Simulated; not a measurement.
# H₂O (triplet): correlated methods under varied settings at distance H1–H2 along a hydrogen transfer = 0.693 Å

What do other methods and options give for H₂O (triplet) at this geometry, and how long do they take?

The runs use an electronic-structure code, Gaussian basis; the settings change from run to run.

10 further runs of the same task are left out: 1 for a mislabelled method, 6 that didn't finish, 3 set aside as unsound or not needed.

## Step 1: What is computed

The geometry derives from fragments relaxed apart (PBE0/def2-TZVP) and kept rigid, so it is no stationary point. A hydrogen atom is moved between rigid fragments.

3 atoms, charge 0, spin multiplicity 3.

Atoms are counted from 1 here; the program's logs count them from 0.

Bond lengths: H1–H2 0.693 Å.

As a file:

```xyz
3
H2O
H     0.00000    0.00000   -0.97633
H     0.00000    0.00000   -0.28333
O     0.00000    0.00000    1.25967
```

## Step 2: CASCI(6,5)/6-31G

Input file in.yaml:

```yaml
crystal:
  periodic: [false, false, false]
  atoms:
    - {symbol: H, position_ang: [0.000000, 0.000000, -0.976333]}
    - {symbol: H, position_ang: [0.000000, 0.000000, -0.283333]}
    - {symbol: O, position_ang: [0.000000, 0.000000, 1.259667]}
basis:
  gaussian: {orbitals: 6-31G}
magnetization: {spin_polarized: false, initial_magnetization: 2}
correlation: {active_space: {window: {electrons: 6, orbitals: 5}, fixed_orbitals: true, states: [{multiplicity: 3, weights: [1, 1]}], root: 0}}
```

The run is started by

```console
dft run in.yaml --threads 1 --pin off --events-out ev --progress --plain --max-ram 2393MiB
```

The program printed:

```text
Functional definition: HF
  name "HF"
  cite "Fock, Z. Phys. 61, 126 (1930) doi:10.1007/BF01340294"
  parent pbe
  exchange = exact_x
  correlation = 0
209 factors; integrals over basis functions are off by at most 5.1e-8 eV
mean field evaluation 1: about -2063.4311 eV, gradient 9.5e0 eV
mean field evaluation 2: about -2063.4309 eV, gradient 9.5e0 eV
mean field evaluation 4: about -2064.7630 eV, gradient 1.5e0 eV
mean field evaluation 8: about -2064.7707 eV, gradient 2.5e-4 eV
mean field evaluation 16: about -2064.7706 eV, gradient 4.6e-2 eV
mean field evaluation 32: about -2064.4742 eV, gradient 3.4e-1 eV
mean field evaluation 64: about -2064.4467 eV, gradient 5.4e-2 eV
mean field -2064.77065097 eV, -75.8789218712 hartree, gradient 3.1e-6 eV, S^2 2.000000; 9 other end points of the search recorded, 0 dependent functions left out
reference -2064.77065097 eV, -75.8789218712 hartree; 6, 4 occupied and 7, 9 virtual orbitals, 209 factors
state -2064.90327905 eV, -75.8837958633 hartree
state -2064.78350382 eV, -75.8793942047 hartree
Total energy: -2064.90327905 eV, -75.8837958633 hartree
```

Wall time 0.12 s (1 thread of Arm Neoverse V1, shared host).

From the report: 24 determinants; active occupations (of the averaged states) 1.99, 1.50, 1.50, 1.00, 0.01.

## Step 3: CASSCF(8,5)/6-31G

in.yaml, as its differences from that of step 2:

```diff
@@ -9,2 +9,4 @@
 magnetization: {spin_polarized: false, initial_magnetization: 2}
-correlation: {active_space: {window: {electrons: 6, orbitals: 5}, fixed_orbitals: true, states: [{multiplicity: 3, weights: [1, 1]}], root: 0}}
+correlation: {active_space: {window: {electrons: 8, orbitals: 5}, states: [{multiplicity: 3, weights: [1, 1, 0.5]}]}}
+scf: {lower_state_search: off}
+output: {forces: true}
```

Same command.

The program printed:

```text
Functional definition: HF
  name "HF"
  cite "Fock, Z. Phys. 61, 126 (1930) doi:10.1007/BF01340294"
  parent pbe
  exchange = exact_x
  correlation = 0
these checks for a lower state are left out or cut short: stability, starts, cluster_reference, orbital_swaps, neighbouring_geometries, increment
209 factors; integrals over basis functions are off by at most 5.1e-8 eV
mean field evaluation 1: about -2063.4311 eV, gradient 9.5e0 eV
mean field evaluation 2: about -2063.4309 eV, gradient 9.5e0 eV
mean field evaluation 4: about -2064.7630 eV, gradient 1.5e0 eV
mean field evaluation 8: about -2064.7707 eV, gradient 2.5e-4 eV
mean field -2064.77065097 eV, -75.8789218712 hartree, gradient 3.1e-6 eV, S^2 2.000000; 0 other end points of the search recorded, 0 dependent functions left out
reference -2064.77065097 eV, -75.8789218712 hartree; 6, 4 occupied and 7, 9 virtual orbitals, 209 factors
state -2064.74011109 eV, -75.8777995514 hartree
state -2064.74011109 eV, -75.8777995514 hartree
state -2064.37596768 eV, -75.8644175279 hartree
the calculation of the forces begins
Total energy: -2064.66728241 eV, -75.8751231467 hartree
Atom 0 at     0.000000     0.000000    -0.976333 Å, force     0.000000     0.000000    -2.171720 eV/Å
Atom 1 at     0.000000     0.000000    -0.283333 Å, force    -0.000000     0.000000    -0.349336 eV/Å
Atom 2 at     0.000000     0.000000     1.259667 Å, force     0.000000    -0.000000     2.521055 eV/Å
Dipole moment:    -0.000000    -0.000000     0.026104 e Å
Checks for a lower state left out: stability, starts, cluster_reference, orbital_swaps, neighbouring_geometries, increment
```

Run time: 0.09 s. Hardware: 1 thread of Arm Neoverse V1, shared host.

From the report: 25 determinants; active occupations (of the averaged states) 2.00, 2.00, 1.40, 1.40, 1.20.

## Step 4: CCSD(T) on ROHF/def2-TZVP

Input file in.yaml:

```yaml
crystal:
  periodic: [false, false, false]
  atoms:
    - {symbol: H, position_ang: [0.000000, 0.000000, -0.976333]}
    - {symbol: H, position_ang: [0.000000, 0.000000, -0.283333]}
    - {symbol: O, position_ang: [0.000000, 0.000000, 1.259667]}
basis:
  gaussian: {orbitals: def2-TZVP}
magnetization: {spin_polarized: false, initial_magnetization: 2}
hamiltonian: {pseudopotentials: {relativity: none}}
correlation: {method: ccsd_t, electrons: outside_noble_gas}
```

Same command.

The program printed:

```text
Functional definition: HF
  name "HF"
  cite "Fock, Z. Phys. 61, 126 (1930) doi:10.1007/BF01340294"
  parent pbe
  exchange = exact_x
  correlation = 0
298 factors; integrals over basis functions are off by at most 1.9e-3 eV
mean field evaluation 1: about -2064.4076 eV, gradient 1.0e1 eV
mean field evaluation 2: about -2064.4083 eV, gradient 1.0e1 eV
mean field evaluation 4: about -2065.7681 eV, gradient 1.5e0 eV
mean field evaluation 8: about -2065.7744 eV, gradient 1.2e-1 eV
mean field evaluation 16: about -2065.7736 eV, gradient 5.1e-1 eV
mean field evaluation 32: about -2065.4447 eV, gradient 6.4e-7 eV
mean field evaluation 64: about -2065.7732 eV, gradient 7.5e-2 eV
mean field evaluation 96: about -2065.4447 eV, gradient 2.4e-3 eV
mean field evaluation 128: about -2065.7745 eV, gradient 8.3e-4 eV
mean field evaluation 160: about -2065.4447 eV, gradient 6.4e-7 eV
mean field -2065.77453746 eV, -75.9158140194 hartree, gradient 1.1e-6 eV, S^2 2.000000; 9 other end points of the search recorded, 0 dependent functions left out
mean field evaluation 192: about -2065.9630 eV, gradient 1.3e0 eV
determinant -2065.77453746 eV, -75.9158140194 hartree, with singles and doubles -2071.45413785 eV, -76.1245354838 hartree
determinant -2065.44471239 eV, -75.9036931715 hartree, with singles and doubles -2070.99277854 eV, -76.1075808421 hartree
determinant -2065.77453746 eV, -75.9158140194 hartree, with singles and doubles -2071.43261654 eV, -76.1237445904 hartree
determinant -2065.44471239 eV, -75.9036931715 hartree, with singles and doubles -2070.96396153 eV, -76.1065218364 hartree
1 core orbitals not correlated: weight in the atoms' cores, before any rotation towards them, 1.000 or more for the frozen orbitals, at most 0.000 for the correlated occupied ones
reference -2065.77453746 eV, -75.9158140194 hartree; 5, 3 occupied and 37, 39 virtual orbitals, 298 factors
second order -4.85411029 eV of doubles, -0.13141595 eV of singles
cycle   1  -5.65807887 eV  change    2.1e-7 eV  update   2.1e-6
perturbative correction -0.10021707 eV, -0.0036829095 hartree
Total energy: -2071.53283341 eV, -76.1274274924 hartree
```

Run time: 2 s. Hardware: 1 thread of Arm Neoverse V1, shared host.

From the report: correlation -5.7583 eV; T1 0.024; largest double amplitude 0.05.

## Step 5: MP2 on UHF/6-31G

Input file in.yaml:

```yaml
crystal:
  periodic: [false, false, false]
  atoms:
    - {symbol: H, position_ang: [0.000000, 0.000000, -0.976333]}
    - {symbol: H, position_ang: [0.000000, 0.000000, -0.283333]}
    - {symbol: O, position_ang: [0.000000, 0.000000, 1.259667]}
basis:
  gaussian: {orbitals: 6-31G}
magnetization: {spin_polarized: true, initial_magnetization: 2}
correlation: {method: mp2, electrons: outside_noble_gas}
```

The command is unchanged.

The program printed:

```text
Functional definition: HF
  name "HF"
  cite "Fock, Z. Phys. 61, 126 (1930) doi:10.1007/BF01340294"
  parent pbe
  exchange = exact_x
  correlation = 0
139 factors; integrals over basis functions are off by at most 1.4e-3 eV
mean field evaluation 1: about -2064.1051 eV, gradient 7.7e0 eV
mean field evaluation 2: about -2064.1074 eV, gradient 7.7e0 eV
mean field evaluation 4: about -2064.8516 eV, gradient 6.8e-1 eV
mean field evaluation 8: about -2064.8609 eV, gradient 1.3e-3 eV
mean field evaluation 16: about -2064.8609 eV, gradient 4.8e-4 eV
mean field evaluation 32: about -2064.5373 eV, gradient 3.1e-1 eV
mean field evaluation 64: about -2064.5108 eV, gradient 3.0e-3 eV
mean field -2064.86094626 eV, -75.8822401619 hartree, gradient 2.6e-6 eV, S^2 2.008107; 9 other end points of the search recorded, 0 dependent functions left out
1 core orbitals not correlated: weight in the atoms' cores, before any rotation towards them, 1.000 or more for the frozen orbitals, at most 0.000 for the correlated occupied ones
reference -2064.86094626 eV, -75.8822401619 hartree; 5, 3 occupied and 7, 9 virtual orbitals, 139 factors
second order -1.87775083 eV of doubles, -0.00000000 eV of singles
Total energy: -2066.73869709 eV, -75.9512462323 hartree
```

It took 0.12 s on 1 thread of Arm Neoverse V1, shared host.

From the report: ⟨S²⟩ of the determinant 2.008 (pure triplet: 2.00).

## Step 6: All runs side by side

Where basis and cores are those of an earlier FCI/6-31G run (-2067.1781 eV), and the state is the same kind, the miss against it is given.

```
                                       level         correlated  functions  energy (eV)  from FCI (meV)    time
CASCI(6,5)/6-31G (lowest root of an average)                            13   -2064.9033                  0.12 s
  CASSCF(8,5)/6-31G (mean of several states)                            13   -2064.6673                  0.09 s
                   CCSD(T) on ROHF/def2-TZVP  outside noble gas         43   -2071.5328                     2 s
                            MP2 on UHF/6-31G  outside noble gas         13   -2066.7387           439.4  0.12 s
```

## Step 7: Results

| quantity | value |
| --- | --- |
| runs | 4 |
| quickest | CASSCF(8,5)/6-31G (mean of several states), 0.09 s |
| slowest | CCSD(T) on ROHF/def2-TZVP, 2 s |

What this shows: Total energies in different bases, with other cores or another treatment of relativity can't be set against each other. CCSD(T) on ROHF/def2-TZVP took 22 times as long as CASSCF(8,5)/6-31G (mean of several states); the jobs differ in more than the method.
